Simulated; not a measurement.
# C₂H₂ClFO: single points with varied inputs

Aim: run C₂H₂ClFO under a spread of inputs, and see what each costs and gives.

The runs use an electronic-structure code, Gaussian basis; the settings change from run to run.

## 1. The geometry

An earlier PBE0-D4 in a triple-zeta def2 set relaxation fixed the geometry.

7 atoms, charge 0, spin multiplicity 1.

Atoms are counted from 1 here; the program's logs count them from 0.

Bond lengths: O1–C2 1.346 Å, O1–H6 0.965 Å, C2–C3 1.326 Å, C2–H7 1.082 Å, C3–F4 1.328 Å, C3–Cl5 1.711 Å. Angles: C2–O1–H6 109.0°, O1–C2–C3 125.8°, O1–C2–H7 114.3°, C3–C2–H7 119.9°, C2–C3–F4 122.4°, C2–C3–Cl5 123.4°, F4–C3–Cl5 114.2°.

## 2. HSE06/aug-pcseg-2

This run has finite nuclei, D3(BJ) with three-body dispersion.

in.yaml

```yaml
crystal:
  periodic: [false, false, false]
  atoms:
    - {symbol: O, position_ang: [0.355285, 1.364768, 0.654665]}
    - {symbol: C, position_ang: [0.556175, 0.064018, 0.375234]}
    - {symbol: C, position_ang: [-0.226598, -0.696901, -0.376985]}
    - {symbol: F, position_ang: [0.036503, -1.977508, -0.610694]}
    - {symbol: Cl, position_ang: [-1.652680, -0.126047, -1.130781]}
    - {symbol: H, position_ang: [-0.454289, 1.659014, 0.218667]}
    - {symbol: H, position_ang: [1.446804, -0.355344, 0.824295]}
basis:
  gaussian: {orbitals: aug-pcseg-2, nuclear_model: gaussian}
hamiltonian: {xc: {name: HSE06}, dispersion: d3bjatm}
```

On the command line:

```console
$ dft run in.yaml --threads 2 --pin off --events-out ev --progress --plain --max-ram 4352MiB
```

Output:

```text
Functional definition: HSE06
  name "HSE06"
  cite "Heyd, Scuseria & Ernzerhof, J. Chem. Phys. 118, 8207 (2003) doi:10.1063/1.1564060"
  cite "Krukau, Vydrov, Izmaylov & Scuseria, J. Chem. Phys. 125, 224106 (2006) doi:10.1063/1.2404663"
  cite "Heyd & Scuseria, J. Chem. Phys. 120, 7274 (2004) doi:10.1063/1.1668634"
  cite "Ernzerhof & Perdew, J. Chem. Phys. 109, 3313 (1998) doi:10.1063/1.476928"
  cite "Perdew, Burke & Ernzerhof, Phys. Rev. Lett. 77, 3865 (1996) doi:10.1103/PhysRevLett.77.3865"
  parent pbe
  parameter a = 0.25
  parameter omega = 0.11/bohr
  # The whole range is PBE's own exchange, as in plane waves. The composition of these papers is wPBEh.
  exchange = pbe_x - a*pbe_x_sr(omega) + a*exact_x_sr(omega)
  correlation = pbe_c
1261 factors; their error is unknown
132 factors; integrals over basis functions are off by at most 2.6e-6 eV
mean field evaluation 1: about -19377.1258 eV, gradient 5.6e1 eV
mean field evaluation 2: about -19367.1260 eV, gradient 8.6e1 eV
mean field evaluation 4: about -19383.4615 eV, gradient 7.7e0 eV
mean field evaluation 8: about -19383.5847 eV, gradient 1.6e-1 eV
mean field evaluation 16: about -19383.6618 eV, gradient 2.6e-4 eV
mean field -19383.66183425 eV, -712.3364336908 hartree, gradient 2.4e-5 eV, S^2 0.000000; 0 other end points of the search recorded, 0 dependent functions left out
reference -19383.66190047 eV, -712.3364361242 hartree; 24, 24 occupied and 256, 256 virtual orbitals, 1261 factors
Total energy: -19383.74808073 eV, -712.3396031904 hartree
```

Run time: 8.5 s. Hardware: 2 threads of Arm Neoverse V1, shared host; peak memory 0.64 GiB.

## 3. PBE-QIDH/def2-SVPD

Options: charge +1, multiplicity 2.

Changes to in.yaml since step 2:

```diff
@@ -11,3 +11,6 @@
 basis:
-  gaussian: {orbitals: aug-pcseg-2, nuclear_model: gaussian}
-hamiltonian: {xc: {name: HSE06}, dispersion: d3bjatm}
+  gaussian: {orbitals: def2-SVPD}
+total_charge: 1
+magnetization: {spin_polarized: true, initial_magnetization: 1}
+hamiltonian: {xc: {name: PBE-QIDH}}
+output: {forces: true}
```

Launched as before.

Output:

```text
Functional definition: PBE-QIDH
  name "PBE-QIDH"
  cite "Brémond, Sancho-García, Pérez-Jiménez & Adamo, J. Chem. Phys. 141, 031101 (2014) doi:10.1063/1.4890314"
  cite "Perdew, Burke & Ernzerhof, Phys. Rev. Lett. 77, 3865 (1996) doi:10.1103/PhysRevLett.77.3865"
  parameter a = 3^(-1/3)
  parameter c = 1/3
  exchange = (1 - a)*pbe_x + a*exact_x
  correlation = (1 - c)*pbe_c + c*(mp2_os + mp2_ss)
1250 factors; integrals over basis functions are off by at most 1.1e-3 eV
mean field evaluation 1: about -19345.0530 eV, gradient 3.5e1 eV
mean field evaluation 2: about -19345.1184 eV, gradient 3.5e1 eV
mean field evaluation 4: about -19349.3849 eV, gradient 3.5e0 eV
mean field evaluation 8: about -19349.4779 eV, gradient 6.5e-1 eV
mean field evaluation 16: about -19349.4901 eV, gradient 1.4e-2 eV
mean field -19349.49013806 eV, -711.0806470184 hartree, gradient 4.3e-6 eV, S^2 0.759807; 0 other end points of the search recorded, 0 dependent functions left out
9 core orbitals not correlated: weight in the atoms' cores, before any rotation towards them, 1.000 or more for the frozen orbitals, at most 0.000 for the correlated occupied ones
reference -19349.49015500 eV, -711.0806476408 hartree; 15, 14 occupied and 105, 106 virtual orbitals, 1250 factors
second order -24.09426457 eV of doubles, -0.00000000 eV of singles
the calculation of the forces begins
Total energy: -19357.52157652 eV, -711.3757969379 hartree
Atom 0 at     0.355285     1.364768     0.654665 Å, force     0.439501    -3.575314    -0.840435 eV/Å
Atom 1 at     0.556175     0.064018     0.375234 Å, force     2.449505     4.954390     3.164987 eV/Å
Atom 2 at    -0.226598    -0.696901    -0.376985 Å, force    -4.027460    -3.940168    -3.889867 eV/Å
Atom 3 at     0.036503    -1.977508    -0.610694 Å, force    -0.107903     2.585960     0.751934 eV/Å
Atom 4 at    -1.652680    -0.126047    -1.130781 Å, force     1.348429    -0.459132     0.741086 eV/Å
Atom 5 at    -0.454289     1.659014     0.218667 Å, force    -0.376178     0.512486    -0.083932 eV/Å
Atom 6 at     1.446804    -0.355344     0.824295 Å, force     0.274106    -0.078223     0.156226 eV/Å
Dipole moment:     0.181585     0.331333     0.223944 e Å
```

Wall time 20 s (2 threads of Arm Neoverse V1, shared host); peak memory 0.81 GiB.

Largest force 6.847 eV/Å, ⟨S²⟩ 0.760.

## 4. CCSDT/6-31G

Set apart from the defaults: atoms shaken by 0.03 Å, correlated electrons set to outside_noble_gas.

in.yaml

```yaml
crystal:
  periodic: [false, false, false]
  atoms:
    - {symbol: O, position_ang: [0.362980, 1.366065, 0.667013]}
    - {symbol: C, position_ang: [0.516640, 0.125882, 0.357755]}
    - {symbol: C, position_ang: [-0.243444, -0.711198, -0.330097]}
    - {symbol: F, position_ang: [0.052953, -2.011209, -0.625670]}
    - {symbol: Cl, position_ang: [-1.646327, -0.084759, -1.179711]}
    - {symbol: H, position_ang: [-0.476274, 1.631249, 0.256320]}
    - {symbol: H, position_ang: [1.452021, -0.360187, 0.841927]}
basis:
  gaussian: {orbitals: 6-31G}
hamiltonian: {xc: {name: HF}}
correlation: {method: ccsdt, electrons: outside_noble_gas}
```

Launched as before.

Output:

```text
Functional definition: HF
  name "HF"
  cite "Fock, Z. Phys. 61, 126 (1930) doi:10.1007/BF01340294"
  parent pbe
  exchange = exact_x
  correlation = 0
1139 factors; integrals over basis functions are off by at most 1.2e-7 eV
mean field evaluation 1: about -19330.7019 eV, gradient 3.2e1 eV
mean field evaluation 2: about -19330.7150 eV, gradient 3.2e1 eV
mean field evaluation 4: about -19333.3158 eV, gradient 3.1e0 eV
mean field evaluation 8: about -19333.3613 eV, gradient 1.0e-1 eV
mean field evaluation 16: about -19332.5138 eV, gradient 2.0e1 eV
mean field -19333.36135241 eV, -710.4879250782 hartree, gradient 1.5e-6 eV, S^2 0.000000; 0 other end points of the search recorded, 0 dependent functions left out
9 core orbitals not correlated: weight in the atoms' cores, before any rotation towards them, 1.000 or more for the frozen orbitals, at most 0.000 for the correlated occupied ones
reference -19333.36135241 eV, -710.4879250782 hartree; 15, 15 occupied and 29, 29 virtual orbitals, 1139 factors
second order -12.59282103 eV of doubles, -0.00000000 eV of singles
cycle   1  -12.66628062 eV  change   -7.3e-2 eV  update   1.2e-1
cycle   2  -13.22896065 eV  change   -5.6e-1 eV  update   5.7e-2
cycle   3  -13.58330648 eV  change   -3.5e-1 eV  update   2.6e-2
cycle   4  -13.58726840 eV  change   -4.0e-3 eV  update   9.1e-3
cycle   5  -13.57182649 eV  change    1.5e-2 eV  update   4.2e-3
cycle   6  -13.57271379 eV  change   -8.9e-4 eV  update   1.8e-3
cycle   7  -13.57465569 eV  change   -1.9e-3 eV  update   6.9e-4
cycle   8  -13.57440903 eV  change    2.5e-4 eV  update   2.6e-4
cycle   9  -13.57439459 eV  change    1.4e-5 eV  update   1.0e-4
cycle  10  -13.57452187 eV  change   -1.3e-4 eV  update   4.8e-5
cycle  11  -13.57445274 eV  change    6.9e-5 eV  update   2.2e-5
cycle  12  -13.57444484 eV  change    7.9e-6 eV  update   1.0e-5
cycle  13  -13.57444525 eV  change   -4.1e-7 eV  update   4.7e-6
cycle  14  -13.57444343 eV  change    1.8e-6 eV  update   2.3e-6
cycle  15  -13.57444016 eV  change    3.3e-6 eV  update   1.2e-6
Total energy: -19346.93579258 eV, -710.9867765532 hartree
```

It took 48 s on 2 threads of Arm Neoverse V1, shared host; peak memory 0.89 GiB.

T1 0.012.

## 5. PBE/ANO-RCC-VTZP

This run has charge +1, multiplicity 2, finite nuclei, D4 dispersion.

in.yaml

```yaml
crystal:
  periodic: [false, false, false]
  atoms:
    - {symbol: O, position_ang: [0.355285, 1.364768, 0.654665]}
    - {symbol: C, position_ang: [0.556175, 0.064018, 0.375234]}
    - {symbol: C, position_ang: [-0.226598, -0.696901, -0.376985]}
    - {symbol: F, position_ang: [0.036503, -1.977508, -0.610694]}
    - {symbol: Cl, position_ang: [-1.652680, -0.126047, -1.130781]}
    - {symbol: H, position_ang: [-0.454289, 1.659014, 0.218667]}
    - {symbol: H, position_ang: [1.446804, -0.355344, 0.824295]}
basis:
  gaussian: {orbitals: ANO-RCC-VTZP, nuclear_model: gaussian}
total_charge: 1
magnetization: {spin_polarized: true, initial_magnetization: 1}
hamiltonian: {xc: {name: PBE}, dispersion: d4}
```

The command is unchanged.

Output:

```text
Functional definition: PBE
  name "PBE"
  cite "Perdew, Burke & Ernzerhof, Phys. Rev. Lett. 77, 3865 (1996) doi:10.1103/PhysRevLett.77.3865"
  parent pbe
  parameter kappa = 0.804
  parameter beta = 0.06672455060314922
  exchange = pbe_x(kappa = kappa, mu = beta*pi^2/3)
  correlation = pbe_c(beta = beta)
1290 factors; their error is unknown
mean field evaluation 1: about -19397.4179 eV, gradient 6.9e1 eV
mean field evaluation 2: about -19226.0213 eV, gradient 1.9e2 eV
mean field evaluation 4: about -19405.3690 eV, gradient 5.6e1 eV
mean field evaluation 8: about -19418.0772 eV, gradient 4.7e-1 eV
mean field evaluation 16: about -19418.0464 eV, gradient 3.6e-3 eV
mean field -19418.04639568 eV, -713.6000430165 hartree, gradient 2.8e-5 eV, S^2 0.751405; 0 other end points of the search recorded, 0 dependent functions left out
reference -19418.04645001 eV, -713.6000450131 hartree; 24, 23 occupied and 158, 159 virtual orbitals, 1290 factors
Total energy: -19418.16594704 eV, -713.6044364481 hartree
Relativity: scalar
```

Run time: 8 s. Hardware: 2 threads of Arm Neoverse V1, shared host.

⟨S²⟩ 0.751.

## 6. wB97X-V/aug-cc-pVDZ

Options: atoms shaken by 0.15 Å, density fitting with cc-pVTZ-jkfit.

in.yaml

```yaml
crystal:
  periodic: [false, false, false]
  atoms:
    - {symbol: O, position_ang: [0.069383, 1.598459, 0.521901]}
    - {symbol: C, position_ang: [0.432623, 0.070676, 0.399092]}
    - {symbol: C, position_ang: [-0.277477, -1.063426, -0.542406]}
    - {symbol: F, position_ang: [-0.173551, -1.888873, -0.736173]}
    - {symbol: Cl, position_ang: [-1.581174, -0.224176, -1.143651]}
    - {symbol: H, position_ang: [-0.500936, 1.490967, 0.266667]}
    - {symbol: H, position_ang: [1.440210, -0.658623, 0.803674]}
basis:
  gaussian: {orbitals: aug-cc-pVDZ, fitting: {mean_field: cc-pVTZ-jkfit}}
hamiltonian: {xc: {name: wB97X-V}}
output: {forces: true}
```

The command is unchanged.

Output:

```text
Functional definition: wB97X-V
  name "wB97X-V"
  cite "Mardirossian & Head-Gordon, Phys. Chem. Chem. Phys. 16, 9904 (2014) doi:10.1039/C3CP54374A"
  cite "Becke, J. Chem. Phys. 107, 8554 (1997) doi:10.1063/1.475007"
  cite "Vydrov & Van Voorhis, J. Chem. Phys. 133, 244103 (2010) doi:10.1063/1.3521275"
  parameter omega = 0.3/bohr
  parameter cx = 0.167
  parameter cx1 = 0.603
  parameter cx2 = 1.194
  parameter css0 = 0.556
  parameter css1 = -0.257
  parameter cos0 = 1.219
  parameter cos1 = -1.850
  parameter b = 6.0
  parameter c = 0.01
  exchange = spin_sum(e_x_unif_sr(omega)*poly(b97_u_x, 1 - cx, cx1, cx2)) + cx*exact_x_sr(omega) + exact_x_lr(omega)
  correlation = spin_sum(e_c_pw_same_spin*poly(b97_u_same, css0, css1))
      + integral(e_c_pw_opposite_spin*poly(b97_u_opposite, cos0, cos1)) + vv10(b, c)
497 factors; integrals over basis functions are off by at most 2.8e-1 eV
497 factors; integrals over basis functions are off by at most 9.2e-4 eV
mean field evaluation 1: about -19356.0652 eV, gradient 5.7e1 eV
mean field evaluation 2: about -19353.4820 eV, gradient 6.9e1 eV
mean field evaluation 4: about -19362.6966 eV, gradient 3.4e0 eV
mean field evaluation 8: about -19362.7287 eV, gradient 1.6e-1 eV
mean field evaluation 16: about -19362.7290 eV, gradient 9.6e-5 eV
mean field -19362.72904384 eV, -711.5671678321 hartree, gradient 2.3e-5 eV, S^2 0.000000; 0 other end points of the search recorded, 0 dependent functions left out
the calculation of the forces begins
reference -19362.72904073 eV, -711.5671677179 hartree; 24, 24 occupied and 113, 113 virtual orbitals, 497 factors
Total energy: -19362.72904073 eV, -711.5671677179 hartree
Atom 0 at     0.069383     1.598459     0.521901 Å, force    58.639960     4.843296    24.715617 eV/Å
Atom 1 at     0.432623     0.070676     0.399092 Å, force     1.710955    -6.358638    -1.256186 eV/Å
Atom 2 at    -0.277477    -1.063426    -0.542406 Å, force    -9.464653   111.215118    28.987872 eV/Å
Atom 3 at    -0.173551    -1.888873    -0.736173 Å, force    14.978614  -106.603266   -23.642909 eV/Å
Atom 4 at    -1.581174    -0.224176    -1.143651 Å, force    -5.062933     2.251070    -2.745562 eV/Å
Atom 5 at    -0.500936     1.490967     0.266667 Å, force   -58.293529    -9.033050   -25.542150 eV/Å
Atom 6 at     1.440210    -0.658623     0.803674 Å, force    -2.508414     3.685471    -0.516682 eV/Å
Dipole moment:    -0.113319    -0.941132    -0.370503 e Å
```

Wall time 9 s (2 threads of Arm Neoverse V1, shared host).

Largest force 115.320 eV/Å, dipole 4.89 D.

(Continued in part 2 of 2.)
